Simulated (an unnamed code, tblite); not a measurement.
Ladder of methods for the enthalpy of formation of rock-salt KBr

Reference value: -2.041 eV/atom (measured, 298 K, copied from a table, unchecked, not corrected to a static lattice; as tabulated in Wang et al. (2021), doi:10.1038/s41598-021-94550-5).

```json
[
 {"level (code)": "GFN2-xTB (tblite)", "value (eV/atom)": "-1.182 ± 0.1", "difference (eV/atom)": "+0.859"},
 {"level (code)": "LDA (unnamed code)", "value (eV/atom)": "-1.772", "difference (eV/atom)": "+0.269"},
 {"level (code)": "PBE (unnamed code)", "value (eV/atom)": "-1.769", "difference (eV/atom)": "+0.272"},
 {"level (code)": "r²SCAN (unnamed code)", "value (eV/atom)": "-1.988", "difference (eV/atom)": "+0.053"},
 {"level (code)": "HSE06 (unnamed code)", "value (eV/atom)": "-1.897", "difference (eV/atom)": "+0.144"}
]
```

Leaving aside GFN2-xTB (doubt noted below): Closest of the ranked levels: r²SCAN (+0.053 eV/atom). Once the reference is moved by up to 0.030 eV/atom (a margin picked here for doubts on the reference and the settings, and for temperature and zero-point motion) and values within 0.010 eV/atom count as equal, the farthest can be PBE (+0.272 eV/atom) or LDA (+0.269 eV/atom). Within 0.2 eV/atom: r²SCAN, HSE06. All 4 levels lie above the reference.

The reference isn't brought to a static lattice, while the calculations are for one, so the differences are not the levels' errors alone.  The ± on the GFN2-xTB value is a rough bar: the change against a smaller supercell. GFN2-xTB: the method was fitted mainly to molecules, and its relaxed cell of potassium metal, used as the reference for K, lies far from the real one. GFN2-xTB: the run uses a supercell at the zone centre in place of a k mesh. GFN2-xTB, LDA, PBE, r²SCAN, HSE06: an element's reference phase differs from the standard state of thermochemical tables. HSE06: exact exchange on metals is sensitive to the k mesh and can open a false gap. Each level is taken at its own relaxed cell. The unnamed code's density-functional and Hartree–Fock values are scalar-relativistic unless marked +SOC, with PAW data made under PBE.

Differences are worked out from the printed values.

The unnamed code is an electronic-structure program.
